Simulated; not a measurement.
# CHB (triplet): one geometry, many settings at distance B1–C2 = 1.353 Å

What do other methods and options give for CHB (triplet) at this geometry, and how long do they take?

Method: the settings change from run to run; program: unnamed code, Gaussian basis.

25 further runs of the same task are left out: 2 for a mislabelled method, 1 for a known fault of the program, 18 that didn't finish, 4 set aside as unsound or not needed.

## Step 1: What is computed

The geometry derives from a PBE0/def2-TZVP stationary point (not a proven minimum). One bond is set to the value named and the two fragments are kept rigid.

3 atoms, charge 0, spin multiplicity 3.

Atoms are counted from 1 here; the program's logs count them from 0.

Bond lengths: B1–C2 1.353 Å, C2–H3 1.071 Å. Angles: B1–C2–H3 180.0°.

## Step 2: CCSD on UHF/def2-SVP

Input file in.yaml:

```yaml
crystal:
  periodic: [false, false, false]
  atoms:
    - {symbol: B, position_ang: [0.000000, 0.000000, 1.259200]}
    - {symbol: C, position_ang: [0.000000, 0.000000, -0.094199]}
    - {symbol: H, position_ang: [0.000000, 0.000000, -1.165001]}
basis:
  gaussian: {orbitals: def2-SVP}
magnetization: {spin_polarized: true, initial_magnetization: 2}
correlation: {method: ccsd, electrons: valence}
scf: {lower_state_search: light}
output: {forces: true}
```

The run is started by

```sh
$ dft run in.yaml --threads 1 --pin off --events-out ev --progress --plain --max-ram 2393MiB
```

What it wrote, shortened:

```text
Functional definition: HF
  name "HF"
  cite "Fock, Z. Phys. 61, 126 (1930) doi:10.1007/BF01340294"
  parent pbe
[...]
345 factors; integrals over basis functions are off by at most 1.3e-3 eV
[...]
mean field -1711.78236450 eV, -62.9068416077 hartree, gradient 2.4e-6 eV, S^2 2.067669; 7 other end points of the search recorded, 0 dependent functions left out
determinant -1711.78236450 eV, -62.9068416077 hartree, with singles and doubles -1716.63044474 eV, -63.0850052702 hartree
determinant -1710.81082780 eV, -62.8711382926 hartree, with singles and doubles -1715.40873043 eV, -63.0401080975 hartree
2 core orbitals not correlated: weight in the atoms' cores, before any rotation towards them, 1.000 or more for the frozen orbitals, at most 0.000 for the correlated occupied ones
reference -1711.78236450 eV, -62.9068416077 hartree; 5, 3 occupied and 26, 28 virtual orbitals, 345 factors
second order -4.17851432 eV of doubles, -0.00000000 eV of singles
cycle   1  -4.84867292 eV  change   -5.9e-4 eV  update   1.6e-3
[...]
cycle  10  -4.85027930 eV  change   -2.4e-9 eV  update   7.4e-7
[...]
Total energy: -1716.63264380 eV, -63.0850860843 hartree
Atom 0 at     0.000000     0.000000     1.259200 Å, force     0.000000    -0.000000     1.064907 eV/Å
Atom 1 at     0.000000     0.000000    -0.094199 Å, force     0.000000     0.000000    -0.637023 eV/Å
Atom 2 at     0.000000     0.000000    -1.165001 Å, force     0.000000    -0.000000    -0.427884 eV/Å
Dipole moment:    -0.000000    -0.000000    -0.129623 e Å
```

It took 1.4 s on 1 thread of Arm Neoverse V2, shared host.

From the report: ⟨S²⟩ of the determinant 2.068 (pure triplet: 2.00); correlation -4.8503 eV; T1 0.031; largest double amplitude 0.10.

## Step 3: CCSDT(Q)/B on UHF/6-31G

Input file in.yaml:

```yaml
crystal:
  periodic: [false, false, false]
  atoms:
    - {symbol: B, position_ang: [0.000000, 0.000000, 1.259200]}
    - {symbol: C, position_ang: [0.000000, 0.000000, -0.094199]}
    - {symbol: H, position_ang: [0.000000, 0.000000, -1.165001]}
basis:
  gaussian: {orbitals: 6-31G}
magnetization: {spin_polarized: true, initial_magnetization: 2}
correlation: {method: ccsdt_q_b, electrons: valence}
scf: {lower_state_search: off}
```

The command is unchanged.

What it wrote, shortened:

```text
Functional definition: HF
  name "HF"
  cite "Fock, Z. Phys. 61, 126 (1930) doi:10.1007/BF01340294"
  parent pbe
[...]
440 factors; integrals over basis functions are off by at most 9.4e-8 eV
[...]
mean field -1712.54308908 eV, -62.9347977202 hartree, gradient 9.1e-6 eV, S^2 2.086889; 0 other end points of the search recorded, 0 dependent functions left out
2 core orbitals not correlated: weight in the atoms' cores, before any rotation towards them, 1.000 or more for the frozen orbitals, at most 0.000 for the correlated occupied ones
reference -1712.54308908 eV, -62.9347977202 hartree; 5, 3 occupied and 13, 15 virtual orbitals, 440 factors
second order -2.75784274 eV of doubles, -0.00000000 eV of singles
cycle   1  -3.06651197 eV  change   -3.1e-1 eV  update   7.2e-2
[...]
cycle  18  -3.51201743 eV  change   -1.1e-7 eV  update   6.9e-7
perturbative correction -0.00930404 eV, -0.0003419171 hartree
Total energy: -1716.06441054 eV, -63.0642038972 hartree
Checks for a lower state left out: stability, starts, cluster_reference, orbital_swaps, neighbouring_geometries, increment
```

Run time: 2.2 s. Hardware: 1 thread of Arm Neoverse V2, shared host.

From the report: ⟨S²⟩ of the determinant 2.087 (pure triplet: 2.00); correlation -3.5213 eV; T1 0.036; largest double amplitude 0.13.

## Step 4: CCSDT(Q)/6-31G

Input file in.yaml:

```yaml
crystal:
  periodic: [false, false, false]
  atoms:
    - {symbol: B, position_ang: [0.000000, 0.000000, 1.259200]}
    - {symbol: C, position_ang: [0.000000, 0.000000, -0.094199]}
    - {symbol: H, position_ang: [0.000000, 0.000000, -1.165001]}
basis:
  gaussian: {orbitals: 6-31G}
magnetization: {spin_polarized: false, initial_magnetization: 2}
hamiltonian: {xc: {name: PBE0}}
correlation: {method: ccsdt_q, electrons: outside_noble_gas}
scf: {lower_state_search: full}
```

The command is unchanged.

What it wrote, shortened:

```text
Functional definition: PBE0
  name "PBE0"
  cite "Adamo & Barone, J. Chem. Phys. 110, 6158 (1999) doi:10.1063/1.478522"
  cite "Perdew, Burke & Ernzerhof, Phys. Rev. Lett. 77, 3865 (1996) doi:10.1103/PhysRevLett.77.3865"
  parent pbe
[...]
440 factors; integrals over basis functions are off by at most 9.4e-8 eV
[...]
mean field -1720.69806643 eV, -63.2344876102 hartree, gradient 3.6e-6 eV, S^2 2.000000; 14 other end points of the search recorded, 0 dependent functions left out
[...]
2 core orbitals not correlated: weight in the atoms' cores, before any rotation towards them, 1.000 or more for the frozen orbitals, at most 0.000 for the correlated occupied ones
reference -1712.31922202 eV, -62.9265707576 hartree; 5, 3 occupied and 13, 15 virtual orbitals, 440 factors
second order -3.02028795 eV of doubles, -0.10346942 eV of singles
cycle   1  -3.33778765 eV  change   -2.2e-1 eV  update   6.9e-2
[...]
cycle  17  -3.71102030 eV  change   -2.1e-7 eV  update   8.0e-7
perturbative correction -0.01069571 eV, -0.0003930600 hartree
Total energy: -1716.04093802 eV, -63.0633412981 hartree
```

It took 4.3 s on 1 thread of Arm Neoverse V2, shared host.

From the report: correlation -3.7217 eV; T1 0.017; largest double amplitude 0.13. The orbitals are Kohn-Sham ones, so correlation energy and T1 don't compare with those on Hartree-Fock orbitals.

## Step 5: NEVPT4(SD)(2,8)/6-31G

Edit in.yaml of step 4 so:

```diff
@@ -9,4 +9,3 @@
 magnetization: {spin_polarized: false, initial_magnetization: 2}
-hamiltonian: {xc: {name: PBE0}}
-correlation: {method: ccsdt_q, electrons: outside_noble_gas}
+correlation: {method: fic_nevpt4_sd, electrons: valence, active_space: {window: {electrons: 2, orbitals: 8}, states: [{multiplicity: 3, weights: [0.5, 1]}], root: 0}}
 scf: {lower_state_search: full}
```

The command is unchanged.

What it wrote, shortened:

```text
Functional definition: HF
  name "HF"
  cite "Fock, Z. Phys. 61, 126 (1930) doi:10.1007/BF01340294"
  parent pbe
[...]
440 factors; integrals over basis functions are off by at most 9.4e-8 eV
[...]
mean field -1712.44155948 eV, -62.9310665762 hartree, gradient 2.1e-6 eV, S^2 2.000000; 10 other end points of the search recorded, 0 dependent functions left out
reference -1712.44155948 eV, -62.9310665762 hartree; 7, 5 occupied and 13, 15 virtual orbitals, 440 factors
state -1712.32448321 eV, -62.9267641027 hartree
state -1706.57296448 eV, -62.7153996880 hartree
state -1712.32448321 eV, -62.9267641027 hartree; corrected -1715.81811683 eV, -63.0551527703 hartree
state -1706.57296448 eV, -62.7153996880 hartree; corrected -1708.97842959 eV, -62.8037989002 hartree
Total energy: -1715.81811683 eV, -63.0551527703 hartree
```

Wall time 2.1 s (1 thread of Arm Neoverse V2, shared host).

From the report: 30 determinants; active occupations (of the averaged states) 1.00, 0.67, 0.33, 0.00, 0.00, 0.00, 0.00, 0.00.

## Step 6: The runs in one table

Where basis and cores are those of an earlier FCI/6-31G run (-1716.0651 eV), and the state is the same kind, the miss against it is given.

```
                                            level         correlated  functions  energy (eV)  from FCI (meV)   time
                             CCSD on UHF/def2-SVP            valence         33   -1716.6326                  1.4 s
                          CCSDT(Q)/B on UHF/6-31G            valence         20   -1716.0644             0.7  2.2 s
                CCSDT(Q)/6-31G (on PBE0 orbitals)  outside noble gas         20   -1716.0409            24.2  4.3 s
NEVPT4(SD)(2,8)/6-31G (lowest root of an average)            valence         20   -1715.8181                  2.1 s
```

## Step 7: Results

| quantity | value |
| --- | --- |
| runs | 4 |
| quickest | CCSD on UHF/def2-SVP, 1.4 s |
| slowest | CCSDT(Q)/6-31G (on PBE0 orbitals), 4.3 s |

Total energies in different bases, with other cores or another treatment of relativity can't be set against each other. CCSDT(Q)/6-31G (on PBE0 orbitals) took 3 times as long as CCSD on UHF/def2-SVP; the jobs differ in more than the method. Among the correlated runs with a miss given, it spans +1 to +24 meV. Cores frozen from Kohn-Sham orbitals shift the total energy.
